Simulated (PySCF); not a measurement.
**SF (Monosulfur monofluoride) at UPBE/cc-pVTZ**

What is the energy change on altering one bond length of SF (Monosulfur monofluoride) at UPBE/cc-pVTZ? Input form: a Python script.

Program for the calculation: PySCF 2.14.0.

12 further runs of the same task are left out: 1 that didn't finish, 11 set aside as unsound or not needed. Runs told in other sessions of the task aren't counted.

### 1 The molecule

The species is SF (2 atoms), meant as a doublet with charge 0. SMILES: `F[S]`. Geometry: relaxed at GFN2-xTB.

Bond lengths: F1–S2 1.627 Å.

### 2 The energy at UPBE/cc-pVTZ

input.py reads:

```python
from pyscf import gto, dft

molecule = gto.M(
    atom='F 0.000000 0.000000 0.000000; S 0.000000 0.000000 1.626530',
    max_memory=1860,
    spin=1,
    basis='cc-pvtz',
    verbose=3,
)

mf = dft.UKS(molecule, xc='pbe')
mf.grids.level = 5
mf.conv_tol = 1e-10
mf.kernel()
if not mf.converged:
    mf = mf.newton().run(mf.mo_coeff, mf.mo_occ)

energy = mf.e_tot
print('E(%s) = %.9f' % ('PBE', energy))
```

Run with:

```
$ OMP_NUM_THREADS=1 python input.py
```

The log of the run:

```text
WARN: HOMO -0.241039009623503 >= LUMO -0.241039009623505

converged SCF energy = -497.754492131877  <S^2> = 0.75308164  2S+1 = 2.0030793
E(PBE) = -497.754492132
```

It took 6.9 s on 1 thread of Arm Neoverse V2, shared host; peak memory 0.31 GiB.

### 3 The distorted shape at the same level

calc.py reads:

```python
from pyscf import gto, dft

molecule = gto.M(
    atom=[
    ('F', (0.000000, 0.000000, -1.951870)),
    ('S', (0.000000, 0.000000, 1.626530)),
],
    basis='cc-pvtz',
    spin=1,
    max_memory=1860,
    verbose=4,
    charge=0,
)

ks = dft.UKS(molecule, xc='pbe')
ks.grids.level = 5
ks.conv_tol = 1e-10
ks.kernel()
if not ks.converged:
    ks = ks.newton().run(ks.mo_coeff, ks.mo_occ)

energy = ks.e_tot
print('E = %.10f Eh' % energy)
```

Run with:

```
$ OMP_NUM_THREADS=1 python calc.py
```

The log of the run:

```text
PySCF version 2.14.0

[INPUT] num. atoms = 2
[INPUT] num. electrons = 25
[INPUT] charge = 0
[INPUT] spin (= nelec alpha-beta = 2S) = 1
[INPUT] symmetry False subgroup None
[INPUT] Mole.unit = angstrom
[INPUT] Symbol           X                Y                Z      unit          X                Y                Z       unit  Magmom
[INPUT]  1 F      0.000000000000   0.000000000000  -1.951870000000 AA    0.000000000000   0.000000000000  -3.688499730755 Bohr   0.0
[INPUT]  2 S      0.000000000000   0.000000000000   1.626530000000 AA    0.000000000000   0.000000000000   3.073696233389 Bohr   0.0

nuclear repulsion = 21.2948575822938
number of shells = 18
number of NR pGTOs = 101
number of NR cGTOs = 64
basis = cc-pvtz
ecp = {}

******** <class 'pyscf.dft.uks.UKS'> ********
method = UKS
initial guess = minao
damping factor = 0
level_shift factor = 0
DIIS = <class 'pyscf.scf.diis.CDIIS'>
diis_start_cycle = 1
diis_space = 8
diis_damp = 0
SCF conv_tol = 1e-10
SCF conv_tol_grad = None
SCF max_cycles = 50
direct_scf = True
direct_scf_tol = 1e-13
number electrons alpha = 13  beta = 12
XC library pyscf.dft.libxc version 7.0.0
    S. Lehtola, C. Steigemann, M. J.T. Oliveira, and M. A.L. Marques.,  SoftwareX 7, 1–5 (2018)
XC functionals = pbe
    J. P. Perdew, K. Burke, and M. Ernzerhof.,  Phys. Rev. Lett. 77, 3865 (1996)
    J. P. Perdew, K. Burke, and M. Ernzerhof.,  Phys. Rev. Lett. 78, 1396 (1997)
    J. P. Perdew, K. Burke, and M. Ernzerhof.,  Phys. Rev. Lett. 77, 3865 (1996)
    J. P. Perdew, K. Burke, and M. Ernzerhof.,  Phys. Rev. Lett. 78, 1396 (1997)
radial grids:
    Treutler-Ahlrichs [JCP 102, 346 (1995); DOI:10.1063/1.469408] (M4) radial grids

becke partition: Becke, JCP 88, 2547 (1988); DOI:10.1063/1.454033
pruning grids: <function nwchem_prune>
grids dens level: 5
symmetrized grids: False
atomic radii adjust function: <function treutler_atomic_radii_adjust>
small_rho_cutoff = 0
Set gradient conv threshold to 1e-05
tot grids = 86928
init E= -497.52211869648

[... the frontier-level lines of each cycle are left out ...]


cycle= 1 E= -497.211747218167  delta_E= 0.31  |g|=  0.7  |ddm|= 0.723
cycle= 2 E= -482.253279889454  delta_E=   15  |g|= 2.58  |ddm|= 2.12
cycle= 3 E= -497.273418216453  delta_E=  -15  |g|= 0.479  |ddm|=  2.1




cycle= 4 E= -494.954622610933  delta_E= 2.32  |g|= 1.46  |ddm|= 1.29
cycle= 5 E= -495.183781943518  delta_E= -0.229  |g|= 1.33  |ddm|= 1.03



cycle= 6 E= -495.422592330567  delta_E= -0.239  |g|= 1.35  |ddm|= 0.152



cycle= 7 E= -495.198048157107  delta_E= 0.225  |g|= 1.28  |ddm|= 1.02
cycle= 8 E= -497.541481486936  delta_E= -2.34  |g|= 0.274  |ddm|= 1.03
cycle= 9 E= -497.599259932023  delta_E= -0.0578  |g|= 0.0693  |ddm|= 0.289
cycle= 10 E= -497.344421148637  delta_E= 0.255  |g|= 0.537  |ddm|= 0.631
[... cycles 11 to 40 left out ...]
cycle= 41 E= -494.732253949073  delta_E=  2.6  |g|= 1.61  |ddm|= 1.34
cycle= 42 E= -497.527321715176  delta_E= -2.8  |g|= 0.356  |ddm|= 1.29
cycle= 43 E= -497.303460789362  delta_E= 0.224  |g|= 0.622  |ddm|=  0.4
cycle= 44 E= -497.313672721515  delta_E= -0.0102  |g|= 0.605  |ddm|= 0.0665
cycle= 45 E= -497.331535446391  delta_E= -0.0179  |g|= 0.591  |ddm|= 0.0639
cycle= 46 E= -495.190995794079  delta_E= 2.14  |g|= 1.37  |ddm|= 1.26
cycle= 47 E= -495.544130035988  delta_E= -0.353  |g|= 1.35  |ddm|= 0.223
cycle= 48 E= -497.33032585797  delta_E= -1.79  |g|= 0.566  |ddm|= 1.21
cycle= 49 E= -495.457959290234  delta_E= 1.87  |g|= 1.32  |ddm|= 1.22
cycle= 50 E= -495.606342816403  delta_E= -0.148  |g|= 1.35  |ddm|= 0.0848
SCF not converged.
SCF energy = -495.606342816403 after 50 cycles  <S^2> = 1.7616953  2S+1 = 2.8366849

******** <class 'pyscf.soscf.newton_ah.SecondOrderUKS'> ********
method = SecondOrderUKS
initial guess = minao
damping factor = 0
level_shift factor = 0
DIIS = <class 'pyscf.scf.diis.CDIIS'>
diis_start_cycle = 1
diis_space = 8
diis_damp = 0
SCF conv_tol = 1e-10
SCF conv_tol_grad = None
SCF max_cycles = 50
direct_scf = True
direct_scf_tol = 1e-13
number electrons alpha = 13  beta = 12
XC library pyscf.dft.libxc version 7.0.0
    S. Lehtola, C. Steigemann, M. J.T. Oliveira, and M. A.L. Marques.,  SoftwareX 7, 1–5 (2018)
XC functionals = pbe
    J. P. Perdew, K. Burke, and M. Ernzerhof.,  Phys. Rev. Lett. 77, 3865 (1996)
    J. P. Perdew, K. Burke, and M. Ernzerhof.,  Phys. Rev. Lett. 78, 1396 (1997)
    J. P. Perdew, K. Burke, and M. Ernzerhof.,  Phys. Rev. Lett. 77, 3865 (1996)
    J. P. Perdew, K. Burke, and M. Ernzerhof.,  Phys. Rev. Lett. 78, 1396 (1997)
radial grids:
    Treutler-Ahlrichs [JCP 102, 346 (1995); DOI:10.1063/1.469408] (M4) radial grids

becke partition: Becke, JCP 88, 2547 (1988); DOI:10.1063/1.454033
pruning grids: <function nwchem_prune>
grids dens level: 5
symmetrized grids: False
atomic radii adjust function: <function treutler_atomic_radii_adjust>
small_rho_cutoff = 0
******** <class 'pyscf.dft.uks.UKS'> Newton solver flags ********
SCF tol = 1e-10
conv_tol_grad = None
max. SCF cycles = 50
direct_scf = True
direct_scf_tol = 1e-13
max_cycle_inner = 12
max_stepsize = 0.05
ah_start_tol = 1e+09
ah_level_shift = 0
ah_conv_tol = 1e-12
ah_lindep = 1e-14
ah_start_cycle = 1
ah_max_cycle = 40
ah_grad_trust_region = 2.5
kf_interval = 4
kf_trust_region = 5
canonicalization = True
Set conv_tol_grad to 1e-05
Initial guess E= -495.606342816403  |g|= 1.34679
macro= 0  E= -496.90416055244  delta_E= -1.29782  |g|= 1.15212  2 KF 14 JK
macro= 1  E= -497.320862372038  delta_E= -0.416702  |g|= 0.764896  2 KF 14 JK
macro= 2  E= -497.493305231101  delta_E= -0.172443  |g|= 0.42933  3 KF 16 JK
macro= 3  E= -497.565288945627  delta_E= -0.0719837  |g|= 0.270011  3 KF 17 JK
macro= 4  E= -497.603911287063  delta_E= -0.0386223  |g|= 0.124685  3 KF 19 JK
macro= 5  E= -497.610931229439  delta_E= -0.00701994  |g|= 0.0948102  3 KF 19 JK
macro= 6  E= -497.615760024561  delta_E= -0.0048288  |g|= 0.0499349  3 KF 20 JK
macro= 7  E= -497.617430238445  delta_E= -0.00167021  |g|= 0.0109186  3 KF 14 JK
macro= 8  E= -497.617564537819  delta_E= -0.000134299  |g|= 0.00360801  3 KF 12 JK
macro= 9  E= -497.617693300115  delta_E= -0.000128762  |g|= 0.000970752  3 KF 13 JK
macro= 10  E= -497.617696332506  delta_E= -3.03239e-06  |g|= 0.000471865  3 KF 17 JK
macro= 11  E= -497.61769687966  delta_E= -5.47154e-07  |g|= 6.92805e-06  3 KF 17 JK
macro= 12  E= -497.617696879812  delta_E= -1.51886e-10  |g|= 3.92508e-06  1 KF 3 JK
macro= 13  E= -497.617696879812  delta_E= 0  |g|= 3.65825e-06  1 KF 2 JK
Canonicalize SCF orbitals
macro X = 14  E=-497.617696879812  |g|= 3.65825e-06  total 37 KF 212 JK
converged SCF energy = -497.617696879812  <S^2> = 1.7553954  2S+1 = 2.8322397
E = -497.6176968798 Eh
```

It took 1.7 min on 1 thread of Arm Neoverse V2, shared host; peak memory 0.39 GiB.

### 4 What came out

Level: UPBE/cc-pVTZ.

| quantity | value |
| --- | --- |
| first shape: total energy | -497.75449 Eh |
| first shape: dipole moment | 0.72 D |
| first shape: HOMO energy (highest over α and β) | -5.85 eV |
| first shape: LUMO energy (lowest over α and β) | -5.53 eV |
| first shape: ⟨S²⟩ | 0.753 |
| distorted shape: total energy | -497.61770 Eh |
| distorted shape: dipole moment | 2.97 D |
| distorted shape: HOMO energy (highest over α and β) | -7.28 eV |
| distorted shape: LUMO energy (lowest over α and β) | -7.20 eV |
| distorted shape: ⟨S²⟩ | 1.755 |
| energy change with the F1–S2 bond stretched from 1.627 to 3.578 Å | 3.722 eV |

**Reading.** With the F1–S2 bond stretched from 1.627 to 3.578 Å the energy rises by 3.72 eV (359 kJ/mol). The first shape isn't relaxed at this level, so the change isn't measured from a minimum. ⟨S²⟩ (distorted shape) is 1.76 where a pure doublet has 0.75: the reference is spin-contaminated.
